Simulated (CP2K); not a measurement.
# NF3 (SMILES FN(F)F): B3LYP/6-31G(d) (spherical functions), part 2 of 2

CP2K 2026.2.

### 3 The doublet cation, same level

Input file run.inp:

```
&GLOBAL
  PROJECT run
  RUN_TYPE ENERGY
  PRINT_LEVEL MEDIUM
&END GLOBAL

&FORCE_EVAL
  METHOD Quickstep
  &DFT
    BASIS_SET_FILE_NAME ./6_31gs.basis
    POTENTIAL_FILE_NAME POTENTIAL
    CHARGE 1
    MULTIPLICITY 2
    SPIN_POLARIZED T
    &QS
      METHOD GAPW
      EPS_DEFAULT 1.0E-10
    &END QS
    # plane-wave cutoff in Ry
    &MGRID
      CUTOFF 280
      REL_CUTOFF 50
      NGRIDS 4
    &END MGRID
    &POISSON
      PERIODIC NONE
      POISSON_SOLVER MULTIPOLE
    &END POISSON
    # SCF settings
    &SCF
      SCF_GUESS ATOMIC
      EPS_SCF 1.0E-06
      MAX_SCF 50
      &OT ON
        MINIMIZER DIIS
        PRECONDITIONER FULL_ALL
      &END OT
      &OUTER_SCF
        EPS_SCF 1.0E-06
        MAX_SCF 10
      &END OUTER_SCF
    &END SCF
    # exchange and correlation
    &XC
      &XC_FUNCTIONAL
        &HYB_GGA_XC_B3LYP
        &END HYB_GGA_XC_B3LYP
      &END XC_FUNCTIONAL
      &HF
        FRACTION 0.2
        &SCREENING
          EPS_SCHWARZ 1.0E-10
          SCREEN_ON_INITIAL_P F
        &END SCREENING
        &INTERACTION_POTENTIAL
          POTENTIAL_TYPE COULOMB
        &END INTERACTION_POTENTIAL
        &MEMORY
          MAX_MEMORY 1050
        &END MEMORY
      &END HF
    &END XC
    &PRINT
      &MOMENTS
        PERIODIC F
        REFERENCE COM
        MAX_MOMENT 1
      &END MOMENTS
      &MO_CUBES
        NLUMO 5
        NHOMO -1
        WRITE_CUBE F
      &END MO_CUBES
      &LOWDIN ON
      &END LOWDIN
      &HIRSHFELD OFF
      &END HIRSHFELD
    &END PRINT
  &END DFT
  # structure
  &SUBSYS
    # vacuum box
    &CELL
      ABC [angstrom] 8.3 9.1 8.6
      PERIODIC NONE
    &END CELL
    &COORD
      F      0.614010     0.000340     1.066930
      N      0.353420    -0.074150    -0.266250
      F     -0.636280    -1.006490    -0.312240
      F     -0.331150     1.080310    -0.488440
    &END COORD
    &TOPOLOGY
      &CENTER_COORDINATES
      &END CENTER_COORDINATES
    &END TOPOLOGY
    &KIND F
      BASIS_SET 6-31Gs
      POTENTIAL ALL
      LEBEDEV_GRID 194
      RADIAL_GRID 100
    &END KIND
    &KIND N
      BASIS_SET 6-31Gs
      POTENTIAL ALL
      LEBEDEV_GRID 194
      RADIAL_GRID 100
    &END KIND
  &END SUBSYS
&END FORCE_EVAL
```

Launch:

```bash
$ OMP_NUM_THREADS=1 cp2k.psmp run.inp > run.out
```

The log of the run:

```text
CP2K| version string:                                       CP2K version 2026.2
 CP2K| Input file name                                                   run.inp

 GLOBAL| Basis set file name                                      ./6_31gs.basis
 GLOBAL| Potential file name                                           POTENTIAL
 GLOBAL| Coordinate file name                                      __STD_INPUT__
 GLOBAL| Method name                                                        CP2K
 GLOBAL| Project name                                                        run
 GLOBAL| Run type                                                         ENERGY
 GLOBAL| FFT library                                                       FFTW3
 GLOBAL| Diagonalization library                                       ScaLAPACK
 GLOBAL| Global print level                                               MEDIUM
 GLOBAL| Total number of message passing processes                             1
 GLOBAL| Number of threads for this process                                    1
 GLOBAL| CPU model name                                                  UNKNOWN

 CELL| Volume [angstrom^3]:                                           649.558000
 CELL| Vector a [angstrom]:       8.300     0.000     0.000   |a| =     8.300000
 CELL| Vector b [angstrom]:       0.000     9.100     0.000   |b| =     9.100000
 CELL| Vector c [angstrom]:       0.000     0.000     8.600   |c| =     8.600000
 CELL| Angle (b,c), alpha [degree]:                                    90.000000
 CELL| Angle (a,c), beta  [degree]:                                    90.000000
 CELL| Angle (a,b), gamma [degree]:                                    90.000000
 CELL| Numerically orthorhombic:                                             YES
 CELL| Periodicity                                                          NONE

 GENERATE|  Preliminary Number of Bonds generated:                             0
 GENERATE|  Achieved consistency in connectivity generation.

 PW_GRID| Information for grid number                                          1
 PW_GRID| Cutoff [a.u.]                                                     38.4
 PW_GRID| spherical cutoff:                                                   NO
 PW_GRID|   Bounds   1              0      49                Points:          50
 PW_GRID|   Bounds   2              0      49                Points:          50
 PW_GRID|   Bounds   3              0      49                Points:          50
 PW_GRID| Volume element (a.u.^3)  0.3507E-01     Volume (a.u.^3)      4383.4347
 PW_GRID| Grid span                                                    HALFSPACE

 DFT| Spin unrestricted (spin-polarized) Kohn-Sham calculation               UKS
 DFT| Multiplicity                                                             2
 DFT| Number of spin states                                                    2
 DFT| Charge                                                                   1
 DFT| Self-interaction correction (SIC)                                       NO
 DFT| Cutoffs: density                                              1.000000E-10
 DFT|          gradient                                             1.000000E-10
 DFT|          tau                                                  1.000000E-10
 DFT|          cutoff_smoothing_range                               0.000000E+00
 DFT| XC density smoothing                                                  NONE
 DFT| XC derivatives                                                          PW

 FUNCTIONAL| HYB_GGA_XC_B3LYP:
 FUNCTIONAL| {scale=1.000, spin-polarized}

[... 210 lines left out ...]
  Decoupling Energy:                                               0.1052217451
[... 4 lines left out ...]
  Decoupling Energy:                                               0.1017972928
[... 3 lines left out ...]
  Decoupling Energy:                                               0.1014100361
[... 3 lines left out ...]
  Decoupling Energy:                                               0.1009724177
[... 3 lines left out ...]
  Decoupling Energy:                                               0.1001247467
[... 3 lines left out ...]
  Decoupling Energy:                                               0.0996957905
[... 3 lines left out ...]
  Decoupling Energy:                                               0.0998790827
[... 3 lines left out ...]
  Decoupling Energy:                                               0.0996956106
[... 3 lines left out ...]
  Decoupling Energy:                                               0.0996569026
[... 3 lines left out ...]
  Decoupling Energy:                                               0.0996804672
[... 3 lines left out ...]
  Decoupling Energy:                                               0.0996613556
[... 3 lines left out ...]
  Decoupling Energy:                                               0.0996742279
[... 3 lines left out ...]
  Decoupling Energy:                                               0.0996711011
[... 3 lines left out ...]
  Decoupling Energy:                                               0.0996684357
[... 3 lines left out ...]
  Decoupling Energy:                                               0.0996661746
[... 3 lines left out ...]
  Decoupling Energy:                                               0.0996643582
[... 3 lines left out ...]
  Decoupling Energy:                                               0.0996630144
[... 3 lines left out ...]
  Decoupling Energy:                                               0.0996621581
[... 3 lines left out ...]
  Decoupling Energy:                                               0.0996618012
[... 3 lines left out ...]
  Decoupling Energy:                                               0.0996619575
[... 3 lines left out ...]
  Decoupling Energy:                                               0.0996626462
[... 3 lines left out ...]
  Decoupling Energy:                                               0.0996647351
[... 3 lines left out ...]
  Decoupling Energy:                                               0.0996830090
[... 3 lines left out ...]
  Decoupling Energy:                                               0.0997018560
[... 3 lines left out ...]
  Decoupling Energy:                                               0.0997139736
[... 15 lines left out ...]
  Core Hamiltonian energy:                                    -21.77953364796077
[... 1 line left out ...]
  Exchange-correlation energy:                                -10.34740603653244
[... 5 lines left out ...]
  Total energy:                                              -353.12079710599119
[... 14 lines left out ...]
  Step     Update method      Time    Convergence         Total energy    Change
[... 3 lines left out ...]
  Decoupling Energy:                                               0.1002533144
[... 3 lines left out ...]
  Decoupling Energy:                                               0.1001350410
[... 3 lines left out ...]
  Decoupling Energy:                                               0.0999792262
[... 3 lines left out ...]
  Decoupling Energy:                                               0.0999702431
[... 3 lines left out ...]
  Decoupling Energy:                                               0.0999984039
[... 3 lines left out ...]
  Decoupling Energy:                                               0.0999541304
[... 3 lines left out ...]
  Decoupling Energy:                                               0.0999412139
[... 3 lines left out ...]
  Decoupling Energy:                                               0.0999463887
[... 3 lines left out ...]
  Decoupling Energy:                                               0.0999465813
[... 3 lines left out ...]
  Decoupling Energy:                                               0.0999464278
[... 3 lines left out ...]
  Decoupling Energy:                                               0.0999463955
[... 3 lines left out ...]
  Decoupling Energy:                                               0.0999464041
[... 2 lines left out ...]
  *** SCF run converged in    24 steps ***

  Electronic density on regular grids:        -22.0412893836       10.9587106164
  Core density on regular grids:               34.0000000000        0.0000000000
  Hard and soft densities (Lebedev):          -36.3094713940      -25.3506651740
  Total Rho_soft + Rho1_hard - Rho1_soft      -33.0000956037
  Total charge density (r-space):               0.9999043963
  Total Rho_soft + Rho0_soft (g-space):         0.9999041727

  Overlap energy of the core charge distribution:               0.00000000009658
  Self energy of the core charge distribution:               -361.48974579757913
  Core Hamiltonian energy:                                    -22.58551914957233
  Hartree energy:                                              48.78652553854325
  Exchange-correlation energy:                                -10.32180551543218
  Hartree-Fock Exchange energy:                                -7.21185883667407

  GAPW| Exc from hard and soft atomic rho1:                   -20.10925784297988
  GAPW| local Eh = 1 center integrals:                         19.34316803795798

  Total energy:                                              -353.58849356563985

  outer SCF iter =    2 RMS gradient =   0.56E-06 energy =       -353.5884935656
  outer SCF loop converged in   2 iterations or   74 steps

  Integrated spin density:                                          0.9999909464
  Integrated absolute spin density:                                 1.0763946684
  Ideal and single determinant S**2 :                    0.750000       0.756934

 !-----------------------------------------------------------------------------!
                     Mulliken Population Analysis

 #  Atom  Element  Kind  Atomic population (alpha,beta) Net charge  Spin moment
       1     F        1         4.594216     4.414049    -0.008265     0.180167
       2     N        2         3.217434     2.757772     1.024794     0.459662
       3     F        1         4.594178     4.414207    -0.008384     0.179971
       4     F        1         4.594173     4.413972    -0.008145     0.180200
 # Total charge and spin       17.000000    16.000000     1.000000     1.000000

 !-----------------------------------------------------------------------------!

 LOWDIN POPULATION ANALYSIS

 #  Atom  Element  Kind  Atomic population (alpha,beta) Net charge  Spin moment
       1     F        1         4.518286     4.337914     0.143800     0.180371
       2     N        2         3.445198     2.986137     0.568665     0.459061
       3     F        1         4.518253     4.338074     0.143674     0.180179
       4     F        1         4.518263     4.337875     0.143862     0.180388
 # Total charge and spin       17.000000    16.000000     1.000000     1.000000

 ELECTRIC/MAGNETIC MOMENTS
  Reference Point [Bohr]              7.81645197      8.53836036      7.61460115
  Charges
    Electronic=    -33.00000000    Core=    34.00000000    Total=     1.00000000
  Dipoles are based on the traditional operator.
  Dipole moment [Debye]
    X=  0.7315098E+00 Y= -0.1531241E+00 Z= -0.5484836E+00  Total=      0.9270318

  Eigenvalues of the occupied subspace spin            1
 ---------------------------------------------
     -25.14498441    -25.14490181    -25.14487488    -15.05583089
      -1.74549661     -1.60578004     -1.60575115     -1.19013452
      -0.99260496     -0.99257065     -0.96560833     -0.83909554
      -0.83901470     -0.79016645     -0.79012064     -0.77227973
      -0.75603727
 Fermi Energy [eV] :  -20.572820

  Eigenvalues of the occupied subspace spin            2
 ---------------------------------------------
     -25.13830293    -25.13822674    -25.13820463    -15.04251548
      -1.73091171     -1.58953478     -1.58951773     -1.16060112
      -0.97584579     -0.97581899     -0.91686326     -0.81838939
      -0.81827920     -0.77402134     -0.77400342     -0.76578682
 Fermi Energy [eV] :  -20.838119

  Using OT eigensolver for additional unoccupied orbitals spin            1
  Lowest Eigenvalues of the unoccupied subspace spin            1
 -----------------------------------------------------
 OT| Eigensolver reached convergence in 203 iterations
      -0.34994494     -0.34986570     -0.31913025      0.25351311
       0.25389722

  Using OT eigensolver for additional unoccupied orbitals spin            2
  Lowest Eigenvalues of the unoccupied subspace spin            2
 -----------------------------------------------------
 WARNING : did not converge in ot_eigensolver
 number of iterations          299  exceeded maximum
 current gradient / target gradient   3.5000206237288590E-005  /    1.0000000000000001E-005
      -0.61017391     -0.32219402     -0.32213094     -0.30247447
       0.25834201

 HOMO - LUMO gap [eV] :   11.050334
 HOMO - LUMO gap [eV] :    4.234443

 ENERGY| Total FORCE_EVAL ( QS ) energy [hartree]           -353.588493565639851

 MEMORY| Estimated peak process memory [MiB]                                 545

 -------------------------------------------------------------------------------
 ----                             MULTIGRID INFO                            ----
 -------------------------------------------------------------------------------
 count for grid        1:           3403          cutoff [a.u.]          140.00
 count for grid        2:            358          cutoff [a.u.]           46.67
 count for grid        3:             68          cutoff [a.u.]           15.56
 count for grid        4:              0          cutoff [a.u.]            5.19
 total gridlevel count  :           3829

 -------------------------------------------------------------------------------
 -                                                                             -
 -                                T I M I N G                                  -
 -                                                                             -
 -------------------------------------------------------------------------------
 SUBROUTINE                       CALLS  ASD         SELF TIME        TOTAL TIME
                                MAXIMUM       AVERAGE  MAXIMUM  AVERAGE  MAXIMUM
 CP2K                                 1  1.0    0.011    0.011  108.816  108.816
 qs_energies                          1  2.0    0.000    0.000  108.574  108.574
 scf_env_do_scf                       1  3.0    0.000    0.000  106.389  106.389
 scf_env_do_scf_inner_loop           74  4.0    0.006    0.006  102.834  102.834
 qs_ks_update_qs_env                 76  5.0    0.001    0.001   96.244   96.244
 rebuild_ks_matrix                   74  6.0    0.000    0.000   96.239   96.239
 qs_ks_build_kohn_sham_matrix        74  7.0    0.011    0.011   96.239   96.239
 qs_vxc_create                       74  8.0    0.001    0.001   53.433   53.433
 xc_vxc_pw_create                    74  9.0    0.584    0.584   53.432   53.432
 fft_wrap_pw1pw2                   2526 10.4    0.042    0.042   39.855   39.855
 fft_wrap_pw1pw2_140               1632 11.9    0.215    0.215   38.599   38.599
 xc_rho_set_and_dset_create          74 10.0    0.558    0.558   35.685   35.685
 xc_functional_eval                 666 10.1    0.005    0.005   35.402   35.402
 libxc_lsd_eval                     666 11.1   35.385   35.385   35.397   35.397
 calculate_vxc_atom                  74  8.0    2.892    2.892   27.825   27.825
 -------------------------------------------------------------------------------

 -------------------------------------------------------------------------------
```

Wall time 1.8 min (1 thread of Arm Neoverse V1, shared host); peak memory 0.53 GiB.

### 4 What came out

What follows sums up all 2 parts.

Level: B3LYP/6-31G* (spherical functions).

| quantity | value |
| --- | --- |
| singlet NF3: total energy | -354.06551 Eh |
| singlet NF3: dipole moment | 0.03 D |
| singlet NF3: HOMO energy | -9.31 eV |
| singlet NF3: LUMO energy | 1.13 eV |
| singlet NF3: HOMO–LUMO gap | 10.44 eV |
| doublet cation: total energy | -353.58849 Eh |
| doublet cation: HOMO energy (highest over α and β) | -20.57 eV |
| doublet cation: LUMO energy (lowest over α and β) | -16.60 eV |
| doublet cation: ⟨S²⟩ | 0.757 |
| vertical ionisation energy (to the doublet cation) | 12.980 eV |

In words: The vertical ionisation energy comes to 12.98 eV (299 kcal/mol). The negative HOMO energy of the first species, 9.31 eV, lies 3.67 eV below that difference. At B3LYP/6-31G*: The measured dipole moment is 0.23 D (NIST CCCBDB); the computed value is 0.20 D (86 %) too low.
